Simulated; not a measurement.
**SiF+ (triplet): one geometry, many settings**

Aim: run SiF+ (triplet) at one geometry under a spread of methods and options, and see what each costs and gives.

Computed with an electronic-structure code, Gaussian basis. Level: the settings change from run to run.

10 further runs of the same task are left out: 4 for a known fault of the program, 2 that didn't finish, 4 set aside as unsound or not needed.

### 1 What is computed

The geometry is a PBE0/def2-TZVP stationary point (not a proven minimum) of the parent state, kept for this charge and spin.

2 atoms, charge 1, spin multiplicity 3.

Atoms are counted from 1 here; the program's logs count them from 0.

Bond lengths: Si1–F2 1.536 Å.

### 2 CCSDT(Q)/B on UHF/STO-3G

Contents of in.yaml:

```yaml
crystal:
  periodic: [false, false, false]
  atoms:
    - {symbol: Si, position_ang: [0.000000, 0.000000, 0.000000]}
    - {symbol: F, position_ang: [0.000000, 0.000000, 1.536400]}
basis:
  gaussian: {orbitals: STO-3G}
total_charge: 1
magnetization: {spin_polarized: true, initial_magnetization: 2}
correlation: {method: ccsdt_q_b, electrons: outside_noble_gas}
output: {forces: true}
```

The run is started by

```console
dft run in.yaml --threads 1 --pin off --events-out ev --progress --plain --max-ram 2393MiB
```

Output:

```text
Functional definition: HF
  name "HF"
  cite "Fock, Z. Phys. 61, 126 (1930) doi:10.1007/BF01340294"
  parent pbe
  exchange = exact_x
  correlation = 0
223 factors; integrals over basis functions are off by at most 5.1e-8 eV
mean field evaluation 1: about -10425.9780 eV, gradient 1.8e1 eV
mean field evaluation 2: about -10426.0086 eV, gradient 1.8e1 eV
mean field evaluation 4: about -10429.9235 eV, gradient 1.9e0 eV
mean field evaluation 8: about -10429.9823 eV, gradient 1.9e-2 eV
mean field evaluation 16: about -10429.9478 eV, gradient 3.6e-1 eV
mean field evaluation 32: about -10428.4932 eV, gradient 3.0e-5 eV
mean field evaluation 64: about -10428.1552 eV, gradient 3.8e0 eV
mean field evaluation 96: about -10429.9823 eV, gradient 2.4e-6 eV
mean field evaluation 128: about -10428.2845 eV, gradient 4.4e-4 eV
mean field evaluation 160: about -10428.2779 eV, gradient 7.8e-1 eV
mean field evaluation 192: about -10427.0361 eV, gradient 5.6e0 eV
mean field evaluation 224: about -10429.9844 eV, gradient 4.3e-2 eV
mean field evaluation 256: about -10428.0984 eV, gradient 3.7e0 eV
mean field evaluation 288: about -10428.5048 eV, gradient 4.1e0 eV
mean field evaluation 320: about -10423.0683 eV, gradient 6.4e0 eV
mean field evaluation 352: about -10429.9833 eV, gradient 4.7e-2 eV
mean field evaluation 384: about -10423.0169 eV, gradient 1.7e0 eV
mean field -10429.98234320 eV, -383.2947814167 hartree, gradient 2.4e-6 eV, S^2 2.011725; 10 other end points of the search recorded, 0 dependent functions left out
determinant -10429.98234320 eV, -383.2947814167 hartree, with singles and doubles -10431.45174196 eV, -383.3487808249 hartree
determinant -10428.49321784 eV, -383.2400570690 hartree, with singles and doubles -10429.28957225 eV, -383.2693225539 hartree
determinant -10428.28451143 eV, -383.2323872499 hartree, with singles and doubles -10429.10089328 eV, -383.2623887297 hartree
6 core orbitals not correlated: weight in the atoms' cores, before any rotation towards them, 1.000 or more for the frozen orbitals, at most 0.000 for the correlated occupied ones
reference -10429.98234320 eV, -383.2947814167 hartree; 6, 4 occupied and 2, 4 virtual orbitals, 223 factors
second order -1.13365491 eV of doubles, -0.00000000 eV of singles
cycle   1  -1.19874595 eV  change   -6.5e-2 eV  update   1.1e-1
cycle   2  -1.44318489 eV  change   -2.4e-1 eV  update   6.5e-2
cycle   3  -1.64241152 eV  change   -2.0e-1 eV  update   3.5e-2
cycle   4  -1.66667401 eV  change   -2.4e-2 eV  update   1.1e-2
cycle   5  -1.67077303 eV  change   -4.1e-3 eV  update   7.0e-3
cycle   6  -1.67671211 eV  change   -5.9e-3 eV  update   3.3e-3
cycle   7  -1.67683151 eV  change   -1.2e-4 eV  update   1.8e-3
cycle   8  -1.67572733 eV  change    1.1e-3 eV  update   1.1e-3
cycle   9  -1.67763834 eV  change   -1.9e-3 eV  update   5.9e-4
cycle  10  -1.67814806 eV  change   -5.1e-4 eV  update   2.8e-4
cycle  11  -1.67759669 eV  change    5.5e-4 eV  update   1.4e-4
cycle  12  -1.67784625 eV  change   -2.5e-4 eV  update   8.6e-5
cycle  13  -1.67786882 eV  change   -2.3e-5 eV  update   3.8e-5
cycle  14  -1.67788672 eV  change   -1.8e-5 eV  update   1.5e-5
cycle  15  -1.67790632 eV  change   -2.0e-5 eV  update   9.2e-6
cycle  16  -1.67790044 eV  change    5.9e-6 eV  update   3.0e-6
cycle  17  -1.67789930 eV  change    1.1e-6 eV  update   1.5e-6
cycle  18  -1.67789980 eV  change   -5.0e-7 eV  update   7.4e-7
perturbative correction 0.00169043 eV, 0.0000621220 hartree
the calculation of the forces begins
Total energy: -10431.65855258 eV, -383.3563809751 hartree
Atom 0 at     0.000000     0.000000     0.000000 Å, force    -0.000000     0.000000    -5.131593 eV/Å
Atom 1 at     0.000000     0.000000     1.536400 Å, force    -0.000000    -0.000000     5.131594 eV/Å
Dipole moment:     0.000000    -0.000000    -0.583547 e Å
```

It took 15 s on 1 thread of AMD EPYC, shared host.

From the report: ⟨S²⟩ of the determinant 2.012 (pure triplet: 2.00); correlation -1.6762 eV; T1 0.032; largest double amplitude 0.11.

### 3 CCSD on UHF/cc-pVTZ

Contents of in.yaml:

```yaml
crystal:
  periodic: [false, false, false]
  atoms:
    - {symbol: Si, position_ang: [0.000000, 0.000000, 0.000000]}
    - {symbol: F, position_ang: [0.000000, 0.000000, 1.536400]}
basis:
  gaussian: {orbitals: cc-pVTZ}
total_charge: 1
magnetization: {spin_polarized: true, initial_magnetization: 2}
correlation: {method: ccsd, electrons: valence}
scf: {lower_state_search: off}
```

The command is unchanged.

Output:

```text
Functional definition: HF
  name "HF"
  cite "Fock, Z. Phys. 61, 126 (1930) doi:10.1007/BF01340294"
  parent pbe
  exchange = exact_x
  correlation = 0
these checks for a lower state are left out or cut short: stability, starts, cluster_reference, orbital_swaps, neighbouring_geometries, increment
395 factors; integrals over basis functions are off by at most 1.1e-3 eV
mean field evaluation 1: about -10550.5862 eV, gradient 5.0e1 eV
mean field evaluation 2: about -10550.6808 eV, gradient 5.0e1 eV
mean field evaluation 4: about -10558.4390 eV, gradient 3.3e0 eV
mean field evaluation 8: about -10558.6035 eV, gradient 3.7e-1 eV
mean field evaluation 16: about -10558.6066 eV, gradient 4.9e-6 eV
mean field -10558.60658054 eV, -388.0216349542 hartree, gradient 4.9e-6 eV, S^2 2.002888; 0 other end points of the search recorded, 0 dependent functions left out
6 core orbitals not correlated: weight in the atoms' cores, before any rotation towards them, 1.000 or more for the frozen orbitals, at most 0.000 for the correlated occupied ones
reference -10558.60658054 eV, -388.0216349542 hartree; 6, 4 occupied and 52, 54 virtual orbitals, 395 factors
second order -7.92878931 eV of doubles, -0.00000000 eV of singles
cycle   1  -7.75615781 eV  change    1.7e-1 eV  update   7.5e-2
cycle   2  -7.95276964 eV  change   -2.0e-1 eV  update   2.6e-2
cycle   3  -8.02238995 eV  change   -7.0e-2 eV  update   1.7e-2
cycle   4  -8.01356196 eV  change    8.8e-3 eV  update   5.0e-3
cycle   5  -8.01140451 eV  change    2.2e-3 eV  update   2.4e-3
cycle   6  -8.01313742 eV  change   -1.7e-3 eV  update   8.4e-4
cycle   7  -8.01325430 eV  change   -1.2e-4 eV  update   3.8e-4
cycle   8  -8.01323783 eV  change    1.6e-5 eV  update   1.4e-4
cycle   9  -8.01326311 eV  change   -2.5e-5 eV  update   5.3e-5
cycle  10  -8.01324762 eV  change    1.5e-5 eV  update   1.6e-5
cycle  11  -8.01325863 eV  change   -1.1e-5 eV  update   6.6e-6
cycle  12  -8.01326071 eV  change   -2.1e-6 eV  update   2.3e-6
Total energy: -10566.61984125 eV, -388.3161168537 hartree
Checks for a lower state left out: stability, starts, cluster_reference, orbital_swaps, neighbouring_geometries, increment
```

It took 3.1 s on 1 thread of AMD EPYC, shared host.

From the report: ⟨S²⟩ of the determinant 2.003 (pure triplet: 2.00); correlation -8.0133 eV; T1 0.020; largest double amplitude 0.04.

### 4 NEVPT4(SD)(2,3)/6-31G*

Contents of in.yaml:

```yaml
crystal:
  periodic: [false, false, false]
  atoms:
    - {symbol: Si, position_ang: [0.000000, 0.000000, 0.000000]}
    - {symbol: F, position_ang: [0.000000, 0.000000, 1.536400]}
basis:
  gaussian: {orbitals: "6-31G*"}
total_charge: 1
magnetization: {spin_polarized: false, initial_magnetization: 2}
correlation: {method: fic_nevpt4_sd, electrons: outside_noble_gas, active_space: {window: {electrons: 2, orbitals: 3}}}
```

Launched as before.

Output:

```text
Functional definition: HF
  name "HF"
  cite "Fock, Z. Phys. 61, 126 (1930) doi:10.1007/BF01340294"
  parent pbe
  exchange = exact_x
  correlation = 0
292 factors; integrals over basis functions are off by at most 9.4e-4 eV
mean field evaluation 1: about -10549.0560 eV, gradient 6.2e1 eV
mean field evaluation 2: about -10549.0749 eV, gradient 6.2e1 eV
mean field evaluation 4: about -10556.3058 eV, gradient 7.8e0 eV
mean field evaluation 8: about -10556.5870 eV, gradient 2.6e-1 eV
mean field evaluation 16: about -10555.8326 eV, gradient 7.1e0 eV
mean field evaluation 32: about -10548.7420 eV, gradient 2.4e1 eV
mean field -10556.58747769 eV, -387.9474342930 hartree, gradient 2.9e-6 eV, S^2 2.000000; 2 other end points of the search recorded, 0 dependent functions left out
reference -10556.58747769 eV, -387.9474342930 hartree; 12, 10 occupied and 22, 24 virtual orbitals, 292 factors
state -10556.58747769 eV, -387.9474342930 hartree
state -10556.58747769 eV, -387.9474342930 hartree; corrected -10562.31996901 eV, -388.1580994634 hartree
WARN: 1 active orbitals are nearly empty or full. The corrections depend on them more than the energy does, and are more stable in an active space without them
Total energy: -10562.31996901 eV, -388.1580994634 hartree
```

It took 4.2 s on 1 thread of AMD EPYC, shared host.

From the report: 2 determinants; active occupations 1.00, 1.00, 0.00. The report marks this result as in doubt.

### 5 CCSD/cc-pVTZ-DK

Contents of in.yaml:

```yaml
crystal:
  periodic: [false, false, false]
  atoms:
    - {symbol: Si, position_ang: [0.000000, 0.000000, 0.000000]}
    - {symbol: F, position_ang: [0.000000, 0.000000, 1.536400]}
basis:
  gaussian: {orbitals: cc-pVTZ-DK}
total_charge: 1
magnetization: {spin_polarized: false, initial_magnetization: 2}
hamiltonian: {xc: {name: r2SCAN}}
correlation: {method: ccsd, electrons: outside_noble_gas}
```

Same command.

Output:

```text
Functional definition: r2SCAN
  name "r2SCAN"
  cite "Furness, Kaplan, Ning, Perdew & Sun, J. Phys. Chem. Lett. 11, 8208 (2020) doi:10.1021/acs.jpclett.0c02405"
  cite "Furness, Kaplan, Ning, Perdew & Sun, J. Phys. Chem. Lett. 11, 9248 (2020) doi:10.1021/acs.jpclett.0c03077"
  parent r2scan
  parameter k0 = 0.174
  parameter k1 = 0.065
  parameter a1 = 4.9479
  exchange = r2scan_x(k0 = k0, k1 = k1, a1 = a1)
  correlation = r2scan_c
395 factors; integrals over basis functions are off by at most 1.1e-3 eV
mean field evaluation 1: about -10584.4341 eV, gradient 1.0e2 eV
mean field evaluation 2: about -10584.4255 eV, gradient 1.0e2 eV
mean field evaluation 4: about -10592.9115 eV, gradient 5.5e1 eV
mean field evaluation 8: about -10600.0163 eV, gradient 4.0e0 eV
mean field evaluation 16: about -10600.1343 eV, gradient 1.5e-4 eV
mean field evaluation 32: about -10485.6213 eV, gradient 8.5e1 eV
mean field -10600.13430838 eV, -389.5477508039 hartree, gradient 1.3e-6 eV, S^2 2.000000; 1 other end points of the search recorded, 0 dependent functions left out
mean field evaluation 64: about -10577.3243 eV, gradient 2.0e-3 eV
mean field evaluation 96: about -10573.4221 eV, gradient 1.7e0 eV
mean field evaluation 128: about -10569.6970 eV, gradient 9.3e-1 eV
6 core orbitals not correlated: weight in the atoms' cores, before any rotation towards them, 1.000 or more for the frozen orbitals, at most 0.000 for the correlated occupied ones
reference -10576.83036743 eV, -388.6913467699 hartree; 6, 4 occupied and 52, 54 virtual orbitals, 395 factors
second order -8.44366619 eV of doubles, -0.34316827 eV of singles
cycle   1  -8.07713828 eV  change    6.9e-1 eV  update   9.9e-2
cycle   2  -8.35779672 eV  change   -2.8e-1 eV  update   4.8e-2
cycle   3  -8.41680685 eV  change   -5.9e-2 eV  update   7.9e-3
cycle   4  -8.41585478 eV  change    9.5e-4 eV  update   2.5e-3
cycle   5  -8.41453851 eV  change    1.3e-3 eV  update   1.0e-3
cycle   6  -8.41464482 eV  change   -1.1e-4 eV  update   4.3e-4
cycle   7  -8.41447652 eV  change    1.7e-4 eV  update   1.7e-4
cycle   8  -8.41449739 eV  change   -2.1e-5 eV  update   4.3e-5
cycle   9  -8.41450607 eV  change   -8.7e-6 eV  update   2.0e-5
cycle  10  -8.41449469 eV  change    1.1e-5 eV  update   8.5e-6
Total energy: -10585.24486212 eV, -389.0005737464 hartree
Relativity: scalar
```

Run time: 15 s. Hardware: 1 thread of AMD EPYC, shared host.

From the report: correlation -8.4145 eV; T1 0.015; largest double amplitude 0.04. The orbitals are Kohn-Sham ones, so correlation energy and T1 don't compare with those on Hartree-Fock orbitals.

### 6 CCSDT(Q)/B on ROHF/6-31G*

Contents of in.yaml:

```yaml
crystal:
  periodic: [false, false, false]
  atoms:
    - {symbol: Si, position_ang: [0.000000, 0.000000, 0.000000]}
    - {symbol: F, position_ang: [0.000000, 0.000000, 1.536400]}
basis:
  gaussian: {orbitals: "6-31G*"}
total_charge: 1
magnetization: {spin_polarized: false, initial_magnetization: 2}
correlation: {method: ccsdt_q_b, electrons: valence}
scf: {lower_state_search: light}
```

Launched as before.

Output:

```text
Functional definition: HF
  name "HF"
  cite "Fock, Z. Phys. 61, 126 (1930) doi:10.1007/BF01340294"
  parent pbe
  exchange = exact_x
  correlation = 0
516 factors; integrals over basis functions are off by at most 8.1e-8 eV
mean field evaluation 1: about -10549.0470 eV, gradient 6.2e1 eV
mean field evaluation 2: about -10549.0698 eV, gradient 6.2e1 eV
mean field evaluation 4: about -10556.3034 eV, gradient 7.8e0 eV
mean field evaluation 8: about -10556.5872 eV, gradient 2.8e-1 eV
mean field evaluation 16: about -10556.5292 eV, gradient 1.5e0 eV
mean field evaluation 32: about -10551.8505 eV, gradient 1.9e1 eV
mean field evaluation 64: about -10556.5875 eV, gradient 3.0e-2 eV
mean field evaluation 96: about -10548.0015 eV, gradient 2.0e1 eV
mean field evaluation 128: about -10552.3259 eV, gradient 1.1e0 eV
mean field evaluation 160: about -10548.3435 eV, gradient 2.7e1 eV
mean field evaluation 192: about -10548.7727 eV, gradient 4.9e-2 eV
mean field -10556.58754728 eV, -387.9474368506 hartree, gradient 1.7e-6 eV, S^2 2.000000; 2 other end points of the search recorded, 0 dependent functions left out
mean field evaluation 224: about -10556.6148 eV, gradient 2.9e-1 eV
mean field evaluation 256: about -10548.6656 eV, gradient 1.9e1 eV
6 core orbitals not correlated: weight in the atoms' cores, before any rotation towards them, 1.000 or more for the frozen orbitals, at most 0.000 for the correlated occupied ones
reference -10556.58754728 eV, -387.9474368506 hartree; 6, 4 occupied and 22, 24 virtual orbitals, 516 factors
second order -5.55921227 eV of doubles, -0.01692518 eV of singles
cycle   1  -5.46983337 eV  change    1.1e-1 eV  update   8.7e-2
cycle   2  -5.69955150 eV  change   -2.3e-1 eV  update   4.8e-2
cycle   3  -5.84990542 eV  change   -1.5e-1 eV  update   2.4e-2
cycle   4  -5.86588037 eV  change   -1.6e-2 eV  update   1.1e-2
cycle   5  -5.84861451 eV  change    1.7e-2 eV  update   5.4e-3
cycle   6  -5.85011845 eV  change   -1.5e-3 eV  update   2.2e-3
cycle   7  -5.85383484 eV  change   -3.7e-3 eV  update   1.1e-3
cycle   8  -5.85398153 eV  change   -1.5e-4 eV  update   5.0e-4
cycle   9  -5.85360993 eV  change    3.7e-4 eV  update   2.5e-4
cycle  10  -5.85373600 eV  change   -1.3e-4 eV  update   1.1e-4
cycle  11  -5.85367773 eV  change    5.8e-5 eV  update   5.1e-5
cycle  12  -5.85366452 eV  change    1.3e-5 eV  update   2.9e-5
cycle  13  -5.85368787 eV  change   -2.3e-5 eV  update   1.3e-5
cycle  14  -5.85368787 eV  change   -2.6e-9 eV  update   6.9e-6
cycle  15  -5.85368256 eV  change    5.3e-6 eV  update   4.0e-6
cycle  16  -5.85368331 eV  change   -7.5e-7 eV  update   2.3e-6
cycle  17  -5.85368425 eV  change   -9.4e-7 eV  update   1.3e-6
cycle  18  -5.85368430 eV  change   -4.9e-8 eV  update   6.0e-7
perturbative correction -0.00621867 eV, -0.0002285318 hartree
Total energy: -10562.44745025 eV, -388.1627843126 hartree
```

Run time: 24 s. Hardware: 1 thread of AMD EPYC, shared host.

From the report: correlation -5.8599 eV; T1 0.025; largest double amplitude 0.03.

### 7 The runs in one table

Where basis and cores are those of an earlier UCCSDT(Q)/cc-pVTZ run (-10566.9100 eV), and the state is the same kind, the miss against it is given. † marks a result that the program doubts.

```csv
level,correlated,functions,energy (eV),from UCCSDT(Q) (meV),time
CCSDT(Q)/B on UHF/STO-3G,outside noble gas,14,-10431.6586,,15 s
CCSD on UHF/cc-pVTZ,valence,64,-10566.6198,290.1,3.1 s
"NEVPT4(SD)(2,3)/6-31G* †",outside noble gas,34,-10562.3200,,4.2 s
CCSD/cc-pVTZ-DK (on r2SCAN orbitals),outside noble gas,64,-10585.2449,,15 s
CCSDT(Q)/B on ROHF/6-31G*,valence,34,-10562.4475,,24 s
```

### 8 Outcome

```
quantity                            value
    runs                                5
quickest       CCSD on UHF/cc-pVTZ, 3.1 s
 slowest  CCSDT(Q)/B on ROHF/6-31G*, 24 s
```

**Reading.** Total energies in different bases, with other cores or another treatment of relativity can't be set against each other. CCSDT(Q)/B on ROHF/6-31G* took 8 times as long as CCSD on UHF/cc-pVTZ; the jobs differ in more than the method.
